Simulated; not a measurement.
# AlO (quartet): the correlation ladder, cc-pVDZ

Aim: climb from Hartree-Fock through coupled cluster for AlO (quartet) at one geometry and basis, and see what each rung misses.

The runs use an electronic-structure code, Gaussian basis; cc-pVDZ, core rule «outside noble gas», up to 6 orbitals frozen.

The runs, in order: UHF; CCSD(T) on ROHF; CCSD(T) on UHF; BCCD(T) on ROHF; CISD; CCSDT(Q) on ROHF; CCSDT(Q) on UHF; CISDTQ; CCSDTQ on ROHF; CCSDTQ on UHF; Full CI.

13 further runs of the same task are left out: 8 for a known fault of the program, 5 set aside as unsound or not needed.

## Step 1: The system

The geometry is a PBE0/def2-TZVP stationary point (not a proven minimum).

2 atoms, charge 0, spin multiplicity 4.

Atoms are counted from 1 here; the program's logs count them from 0.

Bond lengths: Al1–O2 1.784 Å.

In the tables R marks a restricted open-shell determinant and U an unrestricted one; energies count from the table's Hartree-Fock row.

## Step 2: UHF

The input, in.yaml:

```yaml
crystal:
  periodic: [false, false, false]
  atoms:
    - {symbol: Al, position_ang: [0.000000, 0.000000, 0.000000]}
    - {symbol: O, position_ang: [0.000000, 0.000000, 1.784100]}
basis:
  gaussian: {orbitals: cc-pVDZ}
magnetization: {spin_polarized: true, initial_magnetization: 3}
hamiltonian: {xc: hf}
output: {orbitals: {seedname: orbitals}}
```

The run is started by

```bash
$ dft run in.yaml --threads 1 --pin off --events-out ev --progress --plain --max-ram 3328MiB --backend cpu
```

Standard output:

```text
Functional definition: HF
  name "HF"
  cite "Fock, Z. Phys. 61, 126 (1930) doi:10.1007/BF01340294"
  parent pbe
  exchange = exact_x
  correlation = 0
311 factors; integrals over basis functions are off by at most 6.8e-4 eV
mean field evaluation 1: about -8615.8617 eV, gradient 9.0e0 eV
mean field evaluation 2: about -8615.9066 eV, gradient 9.0e0 eV
mean field evaluation 4: about -8616.9543 eV, gradient 2.6e0 eV
mean field evaluation 8: about -8617.1505 eV, gradient 3.7e-1 eV
mean field evaluation 16: about -8617.1916 eV, gradient 4.5e-1 eV
mean field evaluation 32: about -8617.0892 eV, gradient 2.2e-1 eV
mean field evaluation 64: about -8617.2361 eV, gradient 4.7e-1 eV
mean field evaluation 96: about -8617.1643 eV, gradient 2.6e0 eV
mean field evaluation 128: about -8607.8345 eV, gradient 8.1e0 eV
mean field evaluation 160: about -8616.8693 eV, gradient 3.5e0 eV
mean field -8617.38292743 eV, -316.6829815111 hartree, gradient 2.3e-5 eV, S^2 3.759902; 4 other end points of the search recorded, 0 dependent functions left out
reference -8617.38292743 eV, -316.6829815111 hartree; 12, 9 occupied and 20, 23 virtual orbitals, 311 factors
Total energy: -8617.38292743 eV, -316.6829815111 hartree
```

Run time: 0.58 s. Hardware: 1 thread of AMD EPYC 7R13, shared host.

From the report: ⟨S²⟩ of the determinant 3.760 (pure quartet: 3.75).

## Step 3: CCSD(T) on ROHF

The input, in.yaml:

```yaml
crystal:
  periodic: [false, false, false]
  atoms:
    - {symbol: Al, position_ang: [0.000000, 0.000000, 0.000000]}
    - {symbol: O, position_ang: [0.000000, 0.000000, 1.784100]}
basis:
  gaussian: {orbitals: cc-pVDZ}
magnetization: {spin_polarized: false, initial_magnetization: 3}
correlation: {method: ccsd_t, electrons: outside_noble_gas}
output: {forces: true}
```

Launched as before.

Standard output (excerpt; [...] marks lines left out):

```text
Functional definition: HF
  name "HF"
  cite "Fock, Z. Phys. 61, 126 (1930) doi:10.1007/BF01340294"
  parent pbe
[...]
311 factors; integrals over basis functions are off by at most 6.8e-4 eV
[...]
mean field -8617.25199453 eV, -316.6781698156 hartree, gradient 8.4e-7 eV, S^2 3.750000; 14 other end points of the search recorded, 0 dependent functions left out
[...]
determinant -8617.25199453 eV, -316.6781698156 hartree, with singles and doubles -8622.26204622 eV, -316.8622858193 hartree
determinant -8617.02112681 eV, -316.6696855837 hartree, with singles and doubles -8621.99667985 eV, -316.8525337851 hartree
determinant -8615.51878993 eV, -316.6144757215 hartree, with singles and doubles -8620.44365115 eV, -316.7954610332 hartree
determinant -8614.49595922 eV, -316.5768873863 hartree, with singles and doubles -8619.37225376 eV, -316.7560879052 hartree
[...]
determinant -8617.02112681 eV, -316.6696855837 hartree, with singles and doubles -8622.00111371 eV, -316.8526967267 hartree
6 core orbitals not correlated: weight in the atoms' cores, before any rotation towards them, 1.000 or more for the frozen orbitals, at most 0.000 for the correlated occupied ones
reference -8617.25199453 eV, -316.6781698156 hartree; 6, 3 occupied and 20, 23 virtual orbitals, 311 factors
second order -4.47673571 eV of doubles, -0.08336759 eV of singles
cycle   1  -5.01782116 eV  change    1.9e-7 eV  update   1.8e-6
[...]
cycle   5  -5.01782166 eV  change   -1.6e-8 eV  update   1.2e-7
perturbative correction -0.12942317 eV, -0.0047562138 hartree
[...]
Total energy: -8622.39923935 eV, -316.8673275740 hartree
Atom 0 at     0.000000     0.000000     0.000000 Å, force     0.000000    -0.000000    -1.121437 eV/Å
Atom 1 at     0.000000     0.000000     1.784100 Å, force    -0.000000     0.000000     1.121437 eV/Å
Dipole moment:     0.000000     0.000000    -0.367445 e Å
```

Wall time 6.5 s (1 thread of AMD EPYC 7R13, shared host).

From the report: correlation -5.1472 eV; T1 0.032; largest double amplitude 0.05.

## Step 4: CCSD(T) on UHF

Changes to in.yaml since step 3:

```diff
@@ -7,3 +7,3 @@
   gaussian: {orbitals: cc-pVDZ}
-magnetization: {spin_polarized: false, initial_magnetization: 3}
+magnetization: {spin_polarized: true, initial_magnetization: 3}
 correlation: {method: ccsd_t, electrons: outside_noble_gas}
```

Same command.

Standard output (excerpt; [...] marks lines left out):

```text
Functional definition: HF
  name "HF"
  cite "Fock, Z. Phys. 61, 126 (1930) doi:10.1007/BF01340294"
  parent pbe
[...]
311 factors; integrals over basis functions are off by at most 6.8e-4 eV
[...]
mean field -8617.38292743 eV, -316.6829815111 hartree, gradient 1.3e-6 eV, S^2 3.759902; 12 other end points of the search recorded, 0 dependent functions left out
determinant -8617.38292743 eV, -316.6829815111 hartree, with singles and doubles -8622.26648315 eV, -316.8624488735 hartree
determinant -8617.15425041 eV, -316.6745777855 hartree, with singles and doubles -8622.00229430 eV, -316.8527401124 hartree
determinant -8615.62637520 eV, -316.6184294074 hartree, with singles and doubles -8620.44610394 eV, -316.7955511716 hartree
determinant -8614.79111509 eV, -316.5877341643 hartree, with singles and doubles -8619.37985859 eV, -316.7563673777 hartree
[...]
determinant -8617.15425041 eV, -316.6745777855 hartree, with singles and doubles -8622.00582739 eV, -316.8528699513 hartree
6 core orbitals not correlated: weight in the atoms' cores, before any rotation towards them, 1.000 or more for the frozen orbitals, at most 0.000 for the correlated occupied ones
reference -8617.38292743 eV, -316.6829815111 hartree; 6, 3 occupied and 20, 23 virtual orbitals, 311 factors
second order -4.43478853 eV of doubles, -0.00000000 eV of singles
cycle   1  -4.89055022 eV  change    1.9e-7 eV  update   1.7e-6
[...]
cycle   4  -4.89055126 eV  change    3.7e-8 eV  update   2.1e-7
perturbative correction -0.12528716 eV, -0.0046042182 hartree
[...]
Total energy: -8622.39876586 eV, -316.8673101734 hartree
Atom 0 at     0.000000     0.000000     0.000000 Å, force     0.000000    -0.000000    -1.118083 eV/Å
Atom 1 at     0.000000     0.000000     1.784100 Å, force     0.000000     0.000000     1.118083 eV/Å
Dipole moment:    -0.000000     0.000000    -0.368140 e Å
```

Wall time 3.4 s (1 thread of AMD EPYC 7R13, shared host).

From the report: ⟨S²⟩ of the determinant 3.760 (pure quartet: 3.75); correlation -5.0158 eV; T1 0.026; largest double amplitude 0.05.

## Step 5: BCCD(T) on ROHF

The input, in.yaml:

```yaml
crystal:
  periodic: [false, false, false]
  atoms:
    - {symbol: Al, position_ang: [0.000000, 0.000000, 0.000000]}
    - {symbol: O, position_ang: [0.000000, 0.000000, 1.784100]}
basis:
  gaussian: {orbitals: cc-pVDZ}
magnetization: {spin_polarized: false, initial_magnetization: 3}
correlation: {method: bccd_t, electrons: outside_noble_gas}
```

The command is unchanged.

Standard output (excerpt; [...] marks lines left out):

```text
Functional definition: HF
  name "HF"
  cite "Fock, Z. Phys. 61, 126 (1930) doi:10.1007/BF01340294"
  parent pbe
[...]
311 factors; integrals over basis functions are off by at most 6.8e-4 eV
[...]
mean field -8617.25199453 eV, -316.6781698156 hartree, gradient 8.4e-7 eV, S^2 3.750000; 14 other end points of the search recorded, 0 dependent functions left out
[...]
determinant -8617.25199453 eV, -316.6781698156 hartree, with singles and doubles -8622.26204622 eV, -316.8622858193 hartree
determinant -8617.02112681 eV, -316.6696855837 hartree, with singles and doubles -8621.99667985 eV, -316.8525337851 hartree
determinant -8615.51878993 eV, -316.6144757215 hartree, with singles and doubles -8620.44365115 eV, -316.7954610332 hartree
determinant -8614.49595922 eV, -316.5768873863 hartree, with singles and doubles -8619.37225376 eV, -316.7560879052 hartree
determinant -8614.22503397 eV, -316.5669310669 hartree, with singles and doubles -8619.53919479 eV, -316.7622228750 hartree
determinant -8617.25199453 eV, -316.6781698156 hartree, with singles and doubles -8622.26981588 eV, -316.8625713492 hartree
determinant -8617.02112681 eV, -316.6696855837 hartree, with singles and doubles -8622.00111371 eV, -316.8526967267 hartree
6 core orbitals not correlated: weight in the atoms' cores, before any rotation towards them, 1.000 or more for the frozen orbitals, at most 0.000 for the correlated occupied ones
reference -8617.25199453 eV, -316.6781698156 hartree; 6, 3 occupied and 20, 23 virtual orbitals, 311 factors
second order -4.47673571 eV of doubles, -0.08336759 eV of singles
cycle   1  -4.99889322 eV  change    1.9e-2 eV  update   1.6e-2
[...]
cycle  13  -4.99916487 eV  change    1.6e-9 eV  update   3.5e-6
perturbative correction -0.14468335 eV, -0.0053170151 hartree
Total energy: -8622.39584275 eV, -316.8672027511 hartree
```

Wall time 4.8 s (1 thread of AMD EPYC 7R13, shared host).

From the report: correlation -5.1438 eV; largest double amplitude 0.05.

## Step 6: CISD

Changes to in.yaml since step 5:

```diff
@@ -8,2 +8,2 @@
 magnetization: {spin_polarized: false, initial_magnetization: 3}
-correlation: {method: bccd_t, electrons: outside_noble_gas}
+correlation: {active_space: {ras: {orbitals: [3, 3, 20], electrons: 9, max_holes: 2, max_particles: 2}, fixed_orbitals: true}}
```

The command is unchanged.

Standard output (excerpt; [...] marks lines left out):

```text
Functional definition: HF
  name "HF"
  cite "Fock, Z. Phys. 61, 126 (1930) doi:10.1007/BF01340294"
  parent pbe
[...]
311 factors; integrals over basis functions are off by at most 6.8e-4 eV
[...]
mean field -8617.25199453 eV, -316.6781698156 hartree, gradient 8.4e-7 eV, S^2 3.750000; 13 other end points of the search recorded, 0 dependent functions left out
reference -8617.25199453 eV, -316.6781698156 hartree; 12, 9 occupied and 20, 23 virtual orbitals, 311 factors
state -8622.07601005 eV, -316.8554491162 hartree
Total energy: -8622.07601005 eV, -316.8554491162 hartree
```

Wall time 2.2 s (1 thread of AMD EPYC 7R13, shared host).

From the report: 12,496 determinants.

## Step 7: CCSDT(Q) on ROHF

Changes to in.yaml since step 6:

```diff
@@ -8,2 +8,2 @@
 magnetization: {spin_polarized: false, initial_magnetization: 3}
-correlation: {active_space: {ras: {orbitals: [3, 3, 20], electrons: 9, max_holes: 2, max_particles: 2}, fixed_orbitals: true}}
+correlation: {method: ccsdt_q, electrons: outside_noble_gas}
```

Same command.

Standard output (excerpt; [...] marks lines left out):

```text
Functional definition: HF
  name "HF"
  cite "Fock, Z. Phys. 61, 126 (1930) doi:10.1007/BF01340294"
  parent pbe
[...]
543 factors; integrals over basis functions are off by at most 1.8e-7 eV
[...]
mean field -8617.25209173 eV, -316.6781733878 hartree, gradient 1.1e-6 eV, S^2 3.750000; 14 other end points of the search recorded, 0 dependent functions left out
[...]
determinant -8617.25209173 eV, -316.6781733878 hartree, with singles and doubles -8622.26214472 eV, -316.8622894392 hartree
determinant -8617.02122833 eV, -316.6696893142 hartree, with singles and doubles -8621.99677960 eV, -316.8525374508 hartree
determinant -8615.51889580 eV, -316.6144796121 hartree, with singles and doubles -8620.44375688 eV, -316.7954649187 hartree
determinant -8614.49605080 eV, -316.5768907516 hartree, with singles and doubles -8619.37236638 eV, -316.7560920440 hartree
determinant -8614.22517150 eV, -316.5669361209 hartree, with singles and doubles -8619.53932902 eV, -316.7622278081 hartree
determinant -8617.25209173 eV, -316.6781733878 hartree, with singles and doubles -8622.26991445 eV, -316.8625749717 hartree
determinant -8617.02122833 eV, -316.6696893142 hartree, with singles and doubles -8622.00121375 eV, -316.8527004028 hartree
6 core orbitals not correlated: weight in the atoms' cores, before any rotation towards them, 1.000 or more for the frozen orbitals, at most 0.000 for the correlated occupied ones
reference -8617.25209173 eV, -316.6781733878 hartree; 6, 3 occupied and 20, 23 virtual orbitals, 543 factors
second order -4.47674442 eV of doubles, -0.08336707 eV of singles
cycle   1  -4.78323116 eV  change   -2.2e-1 eV  update   7.8e-2
[...]
cycle  33  -5.27396034 eV  change    7.7e-7 eV  update   3.4e-7
perturbative correction -0.05981484 eV, -0.0021981548 hartree
WARN: these amplitudes may be one of several solutions (largest doubles amplitude 0.54, level shift 0.00 eV)
Total energy: -8622.58586690 eV, -316.8741860101 hartree
```

Run time: 13 s. Hardware: 1 thread of AMD EPYC 7R13, shared host.

From the report: correlation -5.3338 eV; T1 0.036; largest double amplitude 0.54. The report flags that the cluster equations may have other roots.

## Step 8: CCSDT(Q) on UHF

Changes to in.yaml since step 7:

```diff
@@ -7,3 +7,3 @@
   gaussian: {orbitals: cc-pVDZ}
-magnetization: {spin_polarized: false, initial_magnetization: 3}
+magnetization: {spin_polarized: true, initial_magnetization: 3}
 correlation: {method: ccsdt_q, electrons: outside_noble_gas}
```

Same command.

Standard output (excerpt; [...] marks lines left out):

```text
Functional definition: HF
  name "HF"
  cite "Fock, Z. Phys. 61, 126 (1930) doi:10.1007/BF01340294"
  parent pbe
[...]
543 factors; integrals over basis functions are off by at most 1.8e-7 eV
[...]
mean field -8617.38302331 eV, -316.6829850346 hartree, gradient 6.6e-6 eV, S^2 3.759902; 12 other end points of the search recorded, 0 dependent functions left out
determinant -8617.38302331 eV, -316.6829850346 hartree, with singles and doubles -8622.26658157 eV, -316.8624524906 hartree
determinant -8617.15435021 eV, -316.6745814534 hartree, with singles and doubles -8622.00239383 eV, -316.8527437703 hartree
determinant -8615.62648102 eV, -316.6184332960 hartree, with singles and doubles -8620.44620963 eV, -316.7955550556 hartree
determinant -8614.79121030 eV, -316.5877376632 hartree, with singles and doubles -8619.37997184 eV, -316.7563715395 hartree
determinant -8614.37234695 eV, -316.5723447191 hartree, with singles and doubles -8619.54965260 eV, -316.7626071925 hartree
determinant -8617.38302331 eV, -316.6829850346 hartree, with singles and doubles -8622.27357637 eV, -316.8627095445 hartree
determinant -8617.15435021 eV, -316.6745814534 hartree, with singles and doubles -8622.00592709 eV, -316.8528736152 hartree
6 core orbitals not correlated: weight in the atoms' cores, before any rotation towards them, 1.000 or more for the frozen orbitals, at most 0.000 for the correlated occupied ones
reference -8617.38302331 eV, -316.6829850346 hartree; 6, 3 occupied and 20, 23 virtual orbitals, 543 factors
second order -4.43479800 eV of doubles, -0.00000000 eV of singles
cycle   1  -4.66546313 eV  change   -2.3e-1 eV  update   7.6e-2
[...]
cycle  32  -5.14159897 eV  change    5.5e-7 eV  update   4.3e-7
perturbative correction -0.06277986 eV, -0.0023071175 hartree
WARN: these amplitudes may be one of several solutions (largest doubles amplitude 0.53, level shift 0.00 eV)
Total energy: -8622.58740214 eV, -316.8742424290 hartree
```

Run time: 11 s. Hardware: 1 thread of AMD EPYC 7R13, shared host.

From the report: ⟨S²⟩ of the determinant 3.760 (pure quartet: 3.75); correlation -5.2044 eV; T1 0.031; largest double amplitude 0.53. The report flags that the cluster equations may have other roots.

## Step 9: CISDTQ

The input, in.yaml:

```yaml
crystal:
  periodic: [false, false, false]
  atoms:
    - {symbol: Al, position_ang: [0.000000, 0.000000, 0.000000]}
    - {symbol: O, position_ang: [0.000000, 0.000000, 1.784100]}
basis:
  gaussian: {orbitals: cc-pVDZ}
magnetization: {spin_polarized: false, initial_magnetization: 3}
correlation: {active_space: {ras: {orbitals: [3, 3, 20], electrons: 9, max_holes: 4, max_particles: 4}, fixed_orbitals: true}}
```

The run is started by

```bash
$ dft run in.yaml --threads 2 --pin off --events-out ev --progress --plain --max-ram 49920MiB --backend cuda --devices 0, --max-vram 37GiB
```

Standard output (excerpt; [...] marks lines left out):

```text
Functional definition: HF
  name "HF"
  cite "Fock, Z. Phys. 61, 126 (1930) doi:10.1007/BF01340294"
  parent pbe
[...]
311 factors; integrals over basis functions are off by at most 6.8e-4 eV
[...]
mean field -8617.25199453 eV, -316.6781698156 hartree, gradient 1.0e-6 eV, S^2 3.750000; 13 other end points of the search recorded, 0 dependent functions left out
reference -8617.25199453 eV, -316.6781698156 hartree; 12, 9 occupied and 20, 23 virtual orbitals, 311 factors
state -8622.53710436 eV, -316.8723940198 hartree
Total energy: -8622.53710436 eV, -316.8723940198 hartree
```

Run time: 20 s. Hardware: 1 × H100 (card shared with other runs) with 2 threads of AMD EPYC 7R13, shared host; peak host memory 1.1 GiB.

From the report: 2,941,780 determinants.

## Step 10: CCSDTQ on ROHF

Changes to in.yaml since step 9:

```diff
@@ -8,2 +8,2 @@
 magnetization: {spin_polarized: false, initial_magnetization: 3}
-correlation: {active_space: {ras: {orbitals: [3, 3, 20], electrons: 9, max_holes: 4, max_particles: 4}, fixed_orbitals: true}}
+correlation: {method: ccsdtq, electrons: outside_noble_gas}
```

The command is unchanged.

Standard output (excerpt; [...] marks lines left out):

```text
Functional definition: HF
  name "HF"
  cite "Fock, Z. Phys. 61, 126 (1930) doi:10.1007/BF01340294"
  parent pbe
[...]
543 factors; integrals over basis functions are off by at most 1.8e-7 eV
[...]
mean field -8617.25209173 eV, -316.6781733878 hartree, gradient 9.6e-7 eV, S^2 3.750000; 14 other end points of the search recorded, 0 dependent functions left out
[...]
determinant -8617.25209173 eV, -316.6781733878 hartree, with singles and doubles -8622.26214383 eV, -316.8622894067 hartree
determinant -8617.02122833 eV, -316.6696893142 hartree, with singles and doubles -8621.99677871 eV, -316.8525374184 hartree
determinant -8615.51889580 eV, -316.6144796121 hartree, with singles and doubles -8620.44375569 eV, -316.7954648751 hartree
determinant -8614.49605080 eV, -316.5768907516 hartree, with singles and doubles -8619.37236539 eV, -316.7560920078 hartree
determinant -8614.22517150 eV, -316.5669361209 hartree, with singles and doubles -8619.53932711 eV, -316.7622277376 hartree
determinant -8617.25209173 eV, -316.6781733878 hartree, with singles and doubles -8622.26991359 eV, -316.8625749400 hartree
determinant -8617.02122833 eV, -316.6696893142 hartree, with singles and doubles -8622.00121295 eV, -316.8527003735 hartree
6 core orbitals not correlated: weight in the atoms' cores, before any rotation towards them, 1.000 or more for the frozen orbitals, at most 0.000 for the correlated occupied ones
reference -8617.25209173 eV, -316.6781733878 hartree; 6, 3 occupied and 20, 23 virtual orbitals, 543 factors
second order -4.47674442 eV of doubles, -0.08336707 eV of singles
cycle   1  -4.78323206 eV  change   -2.2e-1 eV  update   7.8e-2
[...]
cycle  43  -5.32969662 eV  change    3.8e-7 eV  update   7.3e-7
WARN: the results are in doubt because among natural orbitals the method converges to other amplitudes
Total energy: -8622.58178835 eV, -316.8740361259 hartree
In doubt: among natural orbitals the method converges to other amplitudes
```

Wall time 59 s (1 × H100 (card shared with other runs) with 2 threads of AMD EPYC 7R13, shared host); peak host memory 0.85 GiB.

From the report: correlation -5.3297 eV; T1 0.037; largest double amplitude 0.73. Mind the lines of doubt at the end of the log.

(Part 1 of 2 ends here.)
